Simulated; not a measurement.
**AlNH+ (singlet): one geometry, many settings**

What do other methods and options give for AlNH+ (singlet) at this geometry, and how long do they take?

Program: an electronic-structure code, Gaussian basis. Level of theory: the settings change from run to run. These are calculated values, not measurements.

15 further runs of the same task are left out: 5 that didn't finish, 10 set aside as unsound or not needed.

## (1) The system

The geometry is a PBE0/def2-TZVP stationary point (not a proven minimum) of the parent state, kept for this charge and spin.

3 atoms, charge 1, spin multiplicity 1.

Atoms are counted from 1 here; the program's logs count them from 0.

Bond lengths: Al1–N2 1.733 Å, Al1–H3 1.580 Å. Angles: N2–Al1–H3 180.0°.

## (2) CCSD/def2-mTZVP

The input, in.yaml:

```yaml
crystal:
  periodic: [false, false, false]
  atoms:
    - {symbol: Al, position_ang: [0.000000, 0.000000, 0.050833]}
    - {symbol: N, position_ang: [0.000000, 0.000000, -1.681761]}
    - {symbol: H, position_ang: [0.000000, 0.000000, 1.630928]}
basis:
  gaussian: {orbitals: def2-mTZVP}
total_charge: 1
magnetization: {spin_polarized: true, initial_magnetization: 0}
hamiltonian: {xc: {name: PBE}}
correlation: {method: ccsd, electrons: all}
output: {forces: true}
```

Run with:

```sh
$ dft run in.yaml --threads 1 --pin off --events-out ev --progress --plain --max-ram 2393MiB
```

What it wrote:

```text
Functional definition: PBE
  name "PBE"
  cite "Perdew, Burke & Ernzerhof, Phys. Rev. Lett. 77, 3865 (1996) doi:10.1103/PhysRevLett.77.3865"
  parent pbe
  parameter kappa = 0.804
  parameter beta = 0.06672455060314922
  exchange = pbe_x(kappa = kappa, mu = beta*pi^2/3)
  correlation = pbe_c(beta = beta)
382 factors; integrals over basis functions are off by at most 1.1e-3 eV
mean field evaluation 1: about -8005.2250 eV, gradient 1.1e2 eV
mean field evaluation 2: about -8005.2230 eV, gradient 1.1e2 eV
mean field evaluation 4: about -7995.1586 eV, gradient 1.2e2 eV
mean field evaluation 8: about -8081.0920 eV, gradient 3.6e0 eV
mean field evaluation 16: about -8084.9441 eV, gradient 3.5e0 eV
mean field evaluation 32: about -8081.4440 eV, gradient 3.4e-2 eV
mean field evaluation 64: about -8078.1776 eV, gradient 1.4e-1 eV
mean field evaluation 96: about -8085.0715 eV, gradient 3.6e-1 eV
mean field evaluation 128: about -8083.6989 eV, gradient 6.7e0 eV
mean field evaluation 160: about -8063.3510 eV, gradient 1.3e1 eV
mean field evaluation 192: about -8067.3240 eV, gradient 1.2e1 eV
mean field -8085.08018746 eV, -297.1212166249 hartree, gradient 1.2e-6 eV, S^2 1.002289; 14 other end points of the search recorded, 0 dependent functions left out
reference -8069.52363288 eV, -296.5495237886 hartree; 10, 10 occupied and 34, 34 virtual orbitals, 382 factors
second order -6.59036558 eV of doubles, -0.48239090 eV of singles
cycle   1  -7.26034267 eV  change   -2.0e-1 eV  update   7.0e-2
cycle   2  -7.43527178 eV  change   -1.7e-1 eV  update   3.4e-2
cycle   3  -7.53885089 eV  change   -1.0e-1 eV  update   2.1e-2
cycle   4  -7.56994633 eV  change   -3.1e-2 eV  update   1.7e-2
cycle   5  -7.62212153 eV  change   -5.2e-2 eV  update   1.4e-2
cycle   6  -7.67717828 eV  change   -5.5e-2 eV  update   8.5e-3
cycle   7  -7.68737347 eV  change   -1.0e-2 eV  update   3.7e-3
cycle   8  -7.69197301 eV  change   -4.6e-3 eV  update   1.6e-3
cycle   9  -7.69244924 eV  change   -4.8e-4 eV  update   6.8e-4
cycle  10  -7.69225168 eV  change    2.0e-4 eV  update   3.2e-4
cycle  11  -7.69245921 eV  change   -2.1e-4 eV  update   1.3e-4
cycle  12  -7.69242204 eV  change    3.7e-5 eV  update   5.3e-5
cycle  13  -7.69241638 eV  change    5.7e-6 eV  update   2.3e-5
cycle  14  -7.69240782 eV  change    8.6e-6 eV  update   9.0e-6
cycle  15  -7.69240067 eV  change    7.2e-6 eV  update   3.7e-6
cycle  16  -7.69240087 eV  change   -2.0e-7 eV  update   1.7e-6
cycle  17  -7.69240030 eV  change    5.7e-7 eV  update   9.2e-7
cycle  18  -7.69240055 eV  change   -2.5e-7 eV  update   3.8e-7
WARN: the results are in doubt because among natural orbitals full CI differs from the method by +1.194 eV
the calculation of the forces begins
Total energy: -8077.21603343 eV, -296.8322142947 hartree
Atom 0 at     0.000000     0.000000     0.050833 Å, force    -0.000000     0.000000     3.493221 eV/Å
Atom 1 at     0.000000     0.000000    -1.681761 Å, force    -0.000000    -0.000000    -3.242026 eV/Å
Atom 2 at     0.000000     0.000000     1.630928 Å, force     0.000000     0.000000    -0.251194 eV/Å
Dipole moment:     0.000000     0.000000     0.714820 e Å
In doubt: among natural orbitals full CI differs from the method by +1.194 eV
```

Run time: 14 s. Hardware: 1 thread of Intel Xeon Platinum 8175M at 2.50GHz, shared host.

From the report: ⟨S²⟩ of the determinant 1.002 (pure singlet: 0.00); correlation -7.6924 eV; T1 0.016; largest double amplitude 0.17. The determinant is far from a pure spin state, so its energy mixes those of several spin states (harmless only where they are near-degenerate, as at dissociation). The orbitals are Kohn-Sham ones, so correlation energy and T1 don't compare with those on Hartree-Fock orbitals. Mind the lines of doubt at the end of the log.

## (3) CCSDT on RHF/6-31G

The input, in.yaml:

```yaml
crystal:
  periodic: [false, false, false]
  atoms:
    - {symbol: Al, position_ang: [0.000000, 0.000000, 0.050833]}
    - {symbol: N, position_ang: [0.000000, 0.000000, -1.681761]}
    - {symbol: H, position_ang: [0.000000, 0.000000, 1.630928]}
basis:
  gaussian: {orbitals: 6-31G, point_charges: [{charge: 0.50, position_ang: [2.533, -0.320, 0.983]}]}
total_charge: 1
magnetization: {spin_polarized: false}
correlation: {method: ccsdt, electrons: all}
output: {forces: true}
```

The command is unchanged.

What it wrote:

```text
Functional definition: HF
  name "HF"
  cite "Fock, Z. Phys. 61, 126 (1930) doi:10.1007/BF01340294"
  parent pbe
  exchange = exact_x
  correlation = 0
501 factors; integrals over basis functions are off by at most 2.1e-7 eV
mean field evaluation 1: about -8036.5025 eV, gradient 8.1e1 eV
mean field evaluation 2: about -8036.5066 eV, gradient 8.1e1 eV
mean field evaluation 4: about -8055.7316 eV, gradient 3.2e1 eV
mean field evaluation 8: about -8060.9842 eV, gradient 1.4e0 eV
mean field evaluation 16: about -8063.3481 eV, gradient 4.0e-2 eV
mean field evaluation 32: about -8060.9488 eV, gradient 1.4e0 eV
mean field evaluation 64: about -8048.8577 eV, gradient 1.8e1 eV
mean field evaluation 96: about -8063.4611 eV, gradient 3.2e-2 eV
mean field evaluation 128: about -8063.4607 eV, gradient 2.8e-1 eV
mean field evaluation 160: about -8063.3481 eV, gradient 3.9e-4 eV
mean field evaluation 192: about -8063.4611 eV, gradient 1.9e-3 eV
mean field evaluation 224: about -8046.9086 eV, gradient 3.2e0 eV
mean field evaluation 256: about -8046.6108 eV, gradient 6.2e-1 eV
mean field evaluation 288: about -8047.7279 eV, gradient 7.3e-2 eV
mean field evaluation 320: about -8047.9915 eV, gradient 1.5e1 eV
mean field evaluation 352: about -8046.2039 eV, gradient 1.8e0 eV
mean field evaluation 384: about -8044.9124 eV, gradient 3.3e-3 eV
mean field evaluation 416: about -8045.1868 eV, gradient 2.2e1 eV
mean field evaluation 448: about -8034.5977 eV, gradient 2.4e0 eV
mean field evaluation 480: about -8034.4144 eV, gradient 1.4e-2 eV
mean field evaluation 512: about -8063.3481 eV, gradient 2.0e-3 eV
mean field -8063.46108492 eV, -296.3267292605 hartree, gradient 5.8e-6 eV, S^2 0.000000; 10 other end points of the search recorded, 0 dependent functions left out; unrestricted orbitals would lower it
determinant -8063.46108492 eV, -296.3267292605 hartree, with singles and doubles -8067.04880216 eV, -296.4585754374 hartree
determinant -8063.34805369 eV, -296.3225754395 hartree, with singles and doubles -8066.91546428 eV, -296.4536753605 hartree
determinant -8060.77872056 eV, -296.2281541884 hartree, with singles and doubles -8064.68716926 eV, -296.3717870291 hartree
determinant -8063.46108492 eV, -296.3267292605 hartree, with singles and doubles -8067.06888542 eV, -296.4593134835 hartree
determinant -8063.34805369 eV, -296.3225754395 hartree, with singles and doubles -8066.94286281 eV, -296.4546822380 hartree
unrestricted determinant -8065.02240331 eV, -296.3841066529 hartree, S^2 0.9997
reference -8063.46108492 eV, -296.3267292605 hartree; 10, 10 occupied and 14, 14 virtual orbitals, 501 factors
second order -2.85548471 eV of doubles, -0.00000000 eV of singles
cycle   1  -3.22351316 eV  change   -3.7e-1 eV  update   9.5e-2
cycle   2  -3.47657296 eV  change   -2.5e-1 eV  update   5.0e-2
cycle   3  -3.69818583 eV  change   -2.2e-1 eV  update   3.5e-2
cycle   4  -3.71837584 eV  change   -2.0e-2 eV  update   1.5e-2
cycle   5  -3.72400360 eV  change   -5.6e-3 eV  update   1.2e-2
cycle   6  -3.73857962 eV  change   -1.5e-2 eV  update   9.7e-3
cycle   7  -3.75423627 eV  change   -1.6e-2 eV  update   8.1e-3
cycle   8  -3.76135008 eV  change   -7.1e-3 eV  update   6.4e-3
cycle   9  -3.76625730 eV  change   -4.9e-3 eV  update   5.6e-3
cycle  10  -3.76941078 eV  change   -3.2e-3 eV  update   5.3e-3
cycle  11  -3.77629545 eV  change   -6.9e-3 eV  update   5.1e-3
cycle  12  -3.78392491 eV  change   -7.6e-3 eV  update   4.7e-3
cycle  13  -3.79181941 eV  change   -7.9e-3 eV  update   4.2e-3
cycle  14  -3.80315167 eV  change   -1.1e-2 eV  update   3.6e-3
cycle  15  -3.81815871 eV  change   -1.5e-2 eV  update   2.9e-3
cycle  16  -3.82444450 eV  change   -6.3e-3 eV  update   1.7e-3
cycle  17  -3.82540349 eV  change   -9.6e-4 eV  update   9.6e-4
cycle  18  -3.82588734 eV  change   -4.8e-4 eV  update   6.7e-4
cycle  19  -3.82578000 eV  change    1.1e-4 eV  update   4.9e-4
cycle  20  -3.82598949 eV  change   -2.1e-4 eV  update   3.4e-4
cycle  21  -3.82631115 eV  change   -3.2e-4 eV  update   2.3e-4
cycle  22  -3.82643963 eV  change   -1.3e-4 eV  update   1.7e-4
cycle  23  -3.82654815 eV  change   -1.1e-4 eV  update   1.5e-4
cycle  24  -3.82656002 eV  change   -1.2e-5 eV  update   1.2e-4
cycle  25  -3.82650530 eV  change    5.5e-5 eV  update   1.0e-4
cycle  26  -3.82652340 eV  change   -1.8e-5 eV  update   9.6e-5
cycle  27  -3.82664085 eV  change   -1.2e-4 eV  update   8.5e-5
cycle  28  -3.82674365 eV  change   -1.0e-4 eV  update   6.5e-5
cycle  29  -3.82685317 eV  change   -1.1e-4 eV  update   5.0e-5
cycle  30  -3.82690897 eV  change   -5.6e-5 eV  update   3.8e-5
cycle  31  -3.82693834 eV  change   -2.9e-5 eV  update   3.0e-5
cycle  32  -3.82697675 eV  change   -3.8e-5 eV  update   2.4e-5
cycle  33  -3.82701403 eV  change   -3.7e-5 eV  update   2.1e-5
cycle  34  -3.82705971 eV  change   -4.6e-5 eV  update   1.8e-5
cycle  35  -3.82711872 eV  change   -5.9e-5 eV  update   1.6e-5
cycle  36  -3.82714535 eV  change   -2.7e-5 eV  update   1.2e-5
cycle  37  -3.82715749 eV  change   -1.2e-5 eV  update   8.3e-6
cycle  38  -3.82716412 eV  change   -6.6e-6 eV  update   5.4e-6
cycle  39  -3.82716823 eV  change   -4.1e-6 eV  update   4.1e-6
cycle  40  -3.82717030 eV  change   -2.1e-6 eV  update   3.1e-6
cycle  41  -3.82717354 eV  change   -3.2e-6 eV  update   2.4e-6
cycle  42  -3.82717467 eV  change   -1.1e-6 eV  update   1.9e-6
cycle  43  -3.82717502 eV  change   -3.6e-7 eV  update   1.4e-6
cycle  44  -3.82717529 eV  change   -2.6e-7 eV  update   1.2e-6
cycle  45  -3.82717594 eV  change   -6.5e-7 eV  update   1.0e-6
cycle  46  -3.82717877 eV  change   -2.8e-6 eV  update   1.0e-6
cycle  47  -3.82718340 eV  change   -4.6e-6 eV  update   8.1e-7
cycle  48  -3.82718379 eV  change   -3.9e-7 eV  update   5.3e-7
cycle  49  -3.82718383 eV  change   -4.5e-8 eV  update   4.1e-7
cycle  50  -3.82718439 eV  change   -5.6e-7 eV  update   3.4e-7
cycle  51  -3.82718331 eV  change    1.1e-6 eV  update   2.4e-7
cycle  52  -3.82718354 eV  change   -2.3e-7 eV  update   2.6e-7
cycle   1  -3.82718348 eV  update   4.3e-7
cycle   2  -3.82718341 eV  change    6.3e-8 eV  update   2.5e-7
cycle   3  -3.82718332 eV  change    9.8e-8 eV  update   2.2e-7
cycle   4  -3.82718322 eV  change    9.2e-8 eV  update   1.8e-7
cycle   5  -3.82718322 eV  change  -8.5e-10 eV  update   1.6e-7
cycle   6  -3.82718311 eV  change    1.1e-7 eV  update   1.4e-7
cycle   7  -3.82718299 eV  change    1.2e-7 eV  update   1.3e-7
cycle   8  -3.82718285 eV  change    1.5e-7 eV  update   1.0e-7
cycle   9  -3.82718280 eV  change    5.2e-8 eV  update   9.2e-8
cycle  10  -3.82718271 eV  change    8.6e-8 eV  update   8.4e-8
cycle  11  -3.82718262 eV  change    9.5e-8 eV  update   7.5e-8
cycle  12  -3.82718253 eV  change    9.0e-8 eV  update   6.9e-8
cycle  13  -3.82718243 eV  change    9.4e-8 eV  update   6.3e-8
cycle  14  -3.82718229 eV  change    1.4e-7 eV  update   6.0e-8
cycle  15  -3.82718216 eV  change    1.4e-7 eV  update   5.0e-8
the calculation of the forces begins
Total energy: -8067.28826708 eV, -296.4673756107 hartree
Atom 0 at     0.000000     0.000000     0.050833 Å, force    -1.091416     0.137881     5.166658 eV/Å
Atom 1 at     0.000000     0.000000    -1.681761 Å, force     0.044474    -0.005618    -5.738855 eV/Å
Atom 2 at     0.000000     0.000000     1.630928 Å, force     0.214215    -0.027062     0.162538 eV/Å
Dipole moment:    -0.128954     0.016291     0.561797 e Å
```

It took 35 s on 1 thread of Intel Xeon Platinum 8175M at 2.50GHz, shared host.

From the report: correlation -3.8272 eV; T1 0.016; largest double amplitude 0.45.

## (4) CCSDTQ/6-31G

The input, in.yaml:

```yaml
crystal:
  periodic: [false, false, false]
  atoms:
    - {symbol: Al, position_ang: [0.000000, 0.000000, 0.050833]}
    - {symbol: N, position_ang: [0.000000, 0.000000, -1.681761]}
    - {symbol: H, position_ang: [0.000000, 0.000000, 1.630928]}
basis:
  gaussian: {orbitals: 6-31G, point_charges: [{charge: 0.50, position_ang: [4.223, 0.400, 0.949]}]}
total_charge: 1
magnetization: {spin_polarized: false}
hamiltonian: {xc: {name: r2SCAN}}
correlation: {method: ccsdtq, electrons: outside_noble_gas}
scf: {lower_state_search: off}
output: {forces: true}
```

Same command.

What it wrote:

```text
Functional definition: r2SCAN
  name "r2SCAN"
  cite "Furness, Kaplan, Ning, Perdew & Sun, J. Phys. Chem. Lett. 11, 8208 (2020) doi:10.1021/acs.jpclett.0c02405"
  cite "Furness, Kaplan, Ning, Perdew & Sun, J. Phys. Chem. Lett. 11, 9248 (2020) doi:10.1021/acs.jpclett.0c03077"
  parent r2scan
  parameter k0 = 0.174
  parameter k1 = 0.065
  parameter a1 = 4.9479
  exchange = r2scan_x(k0 = k0, k1 = k1, a1 = a1)
  correlation = r2scan_c
these checks for a lower state are left out or cut short: starts, cluster_reference, orbital_swaps, neighbouring_geometries, increment
501 factors; integrals over basis functions are off by at most 2.1e-7 eV
mean field evaluation 1: about -8011.9626 eV, gradient 1.3e2 eV
mean field evaluation 2: about -8011.9483 eV, gradient 1.3e2 eV
mean field evaluation 4: about -7982.4967 eV, gradient 1.5e2 eV
mean field evaluation 8: about -8068.3308 eV, gradient 3.9e1 eV
mean field evaluation 16: about -8083.7254 eV, gradient 7.2e-2 eV
mean field evaluation 32: about -8083.7503 eV, gradient 7.5e-7 eV
mean field -8083.75034254 eV, -297.0723457256 hartree, gradient 1.5e-7 eV, S^2 0.000000; 0 other end points of the search recorded, 0 dependent functions left out; unrestricted orbitals would lower it
6 core orbitals not correlated: weight in the atoms' cores, before any rotation towards them, 1.000 or more for the frozen orbitals, at most 0.000 for the correlated occupied ones
reference -8064.13837065 eV, -296.3516190519 hartree; 4, 4 occupied and 14, 14 virtual orbitals, 501 factors
second order -2.98735846 eV of doubles, -0.22482230 eV of singles
cycle   1  -3.33291828 eV  change   -1.3e-1 eV  update   1.0e-1
cycle   2  -3.58860428 eV  change   -2.6e-1 eV  update   6.5e-2
cycle   3  -3.79765789 eV  change   -2.1e-1 eV  update   2.8e-2
cycle   4  -3.82335389 eV  change   -2.6e-2 eV  update   1.7e-2
cycle   5  -3.83845219 eV  change   -1.5e-2 eV  update   1.5e-2
cycle   6  -3.85529558 eV  change   -1.7e-2 eV  update   1.1e-2
cycle   7  -3.87373068 eV  change   -1.8e-2 eV  update   9.9e-3
cycle   8  -3.87750399 eV  change   -3.8e-3 eV  update   8.3e-3
cycle   9  -3.88450027 eV  change   -7.0e-3 eV  update   7.6e-3
cycle  10  -3.89005824 eV  change   -5.6e-3 eV  update   7.0e-3
cycle  11  -3.89511910 eV  change   -5.1e-3 eV  update   6.9e-3
cycle  12  -3.90519843 eV  change   -1.0e-2 eV  update   6.8e-3
cycle  13  -3.91661654 eV  change   -1.1e-2 eV  update   6.4e-3
cycle  14  -3.93854342 eV  change   -2.2e-2 eV  update   6.1e-3
cycle  15  -3.97930314 eV  change   -4.1e-2 eV  update   5.6e-3
cycle  16  -4.00392234 eV  change   -2.5e-2 eV  update   4.9e-3
cycle  17  -4.00247513 eV  change    1.4e-3 eV  update   3.6e-3
cycle  18  -3.99998664 eV  change    2.5e-3 eV  update   2.1e-3
cycle  19  -4.00410417 eV  change   -4.1e-3 eV  update   1.3e-3
cycle  20  -4.00417464 eV  change   -7.0e-5 eV  update   8.8e-4
cycle  21  -4.00403480 eV  change    1.4e-4 eV  update   6.3e-4
cycle  22  -4.00438847 eV  change   -3.5e-4 eV  update   4.3e-4
cycle  23  -4.00449203 eV  change   -1.0e-4 eV  update   2.3e-4
cycle  24  -4.00460316 eV  change   -1.1e-4 eV  update   1.4e-4
cycle  25  -4.00473703 eV  change   -1.3e-4 eV  update   9.7e-5
cycle  26  -4.00481971 eV  change   -8.3e-5 eV  update   6.7e-5
cycle  27  -4.00488244 eV  change   -6.3e-5 eV  update   4.2e-5
cycle  28  -4.00490108 eV  change   -1.9e-5 eV  update   2.9e-5
cycle  29  -4.00491442 eV  change   -1.3e-5 eV  update   2.0e-5
cycle  30  -4.00491410 eV  change    3.2e-7 eV  update   1.3e-5
cycle  31  -4.00491299 eV  change    1.1e-6 eV  update   1.0e-5
cycle  32  -4.00490749 eV  change    5.5e-6 eV  update   8.8e-6
cycle  33  -4.00490531 eV  change    2.2e-6 eV  update   7.2e-6
cycle  34  -4.00490229 eV  change    3.0e-6 eV  update   6.2e-6
cycle  35  -4.00490414 eV  change   -1.9e-6 eV  update   5.9e-6
cycle  36  -4.00490225 eV  change    1.9e-6 eV  update   5.4e-6
cycle  37  -4.00490120 eV  change    1.0e-6 eV  update   3.8e-6
cycle  38  -4.00489886 eV  change    2.3e-6 eV  update   3.2e-6
cycle  39  -4.00489569 eV  change    3.2e-6 eV  update   2.8e-6
cycle  40  -4.00489470 eV  change    9.9e-7 eV  update   2.1e-6
cycle  41  -4.00489301 eV  change    1.7e-6 eV  update   1.8e-6
cycle  42  -4.00489206 eV  change    9.4e-7 eV  update   1.2e-6
cycle  43  -4.00489167 eV  change    3.9e-7 eV  update   9.9e-7
cycle  44  -4.00489196 eV  change   -2.9e-7 eV  update   8.6e-7
cycle  45  -4.00489247 eV  change   -5.0e-7 eV  update   6.7e-7
cycle  46  -4.00489262 eV  change   -1.6e-7 eV  update   5.0e-7
cycle  47  -4.00489254 eV  change    8.7e-8 eV  update   3.9e-7
cycle  48  -4.00489264 eV  change   -1.0e-7 eV  update   3.9e-7
cycle   1  -4.00489226 eV  update   6.2e-7
cycle   2  -4.00489218 eV  change    8.4e-8 eV  update   4.9e-7
cycle   3  -4.00489170 eV  change    4.8e-7 eV  update   4.8e-7
cycle   4  -4.00489086 eV  change    8.4e-7 eV  update   4.2e-7
cycle   5  -4.00489005 eV  change    8.1e-7 eV  update   4.0e-7
cycle   6  -4.00488898 eV  change    1.1e-6 eV  update   4.3e-7
cycle   7  -4.00488811 eV  change    8.7e-7 eV  update   3.5e-7
cycle   8  -4.00488749 eV  change    6.2e-7 eV  update   2.0e-7
cycle   9  -4.00488696 eV  change    5.3e-7 eV  update   1.6e-7
cycle  10  -4.00488701 eV  change   -5.1e-8 eV  update   1.1e-7
cycle  11  -4.00488696 eV  change    5.2e-8 eV  update   6.1e-8
cycle  12  -4.00488697 eV  change   -1.9e-8 eV  update   3.3e-8
cycle  13  -4.00488698 eV  change  -9.2e-10 eV  update   2.5e-8
WARN: these amplitudes may be one of several solutions (largest doubles amplitude 0.72, level shift 0.00 eV)
the calculation of the forces begins
Total energy: -8068.14325762 eV, -296.4987959336 hartree
Atom 0 at     0.000000     0.000000     0.050833 Å, force    -0.505966    -0.047925     5.530731 eV/Å
Atom 1 at     0.000000     0.000000    -1.681761 Å, force     0.047425     0.004492    -5.728702 eV/Å
Atom 2 at     0.000000     0.000000     1.630928 Å, force     0.075881     0.007188     0.107651 eV/Å
Dipole moment:    -0.054594    -0.005171     0.620944 e Å
Checks for a lower state left out: starts, cluster_reference, orbital_swaps, neighbouring_geometries, increment
```

Wall time 71 s (1 thread of Intel Xeon Platinum 8175M at 2.50GHz, shared host); peak memory 0.28 GiB.

From the report: correlation -4.0049 eV; T1 0.018; largest double amplitude 0.72. The orbitals are Kohn-Sham ones, so correlation energy and T1 don't compare with those on Hartree-Fock orbitals. The report flags that the cluster equations may have other roots.

## (5) The runs in one table

 † marks a result that the program doubts.

```tsv
level	correlated	functions	energy (eV)	time
CCSD/def2-mTZVP (on PBE orbitals) †	all	44	-8077.2160	14 s
CCSDT on RHF/6-31G (beside a point charge)	all	24	-8067.2883	35 s
CCSDTQ/6-31G (beside a point charge, on r2SCAN orbitals) †	outside noble gas	24	-8068.1433	71 s
```

## (6) What came out

| quantity | value |
| --- | --- |
| runs | 3 |
| quickest | CCSD/def2-mTZVP (on PBE orbitals) †, 14 s |
| slowest | CCSDTQ/6-31G (beside a point charge, on r2SCAN orbitals) †, 71 s |

What this shows: Total energies in different bases, with other cores or another treatment of relativity can't be set against each other. CCSDTQ/6-31G (beside a point charge, on r2SCAN orbitals) † took 5 times as long as CCSD/def2-mTZVP (on PBE orbitals) †; the jobs differ in more than the method.
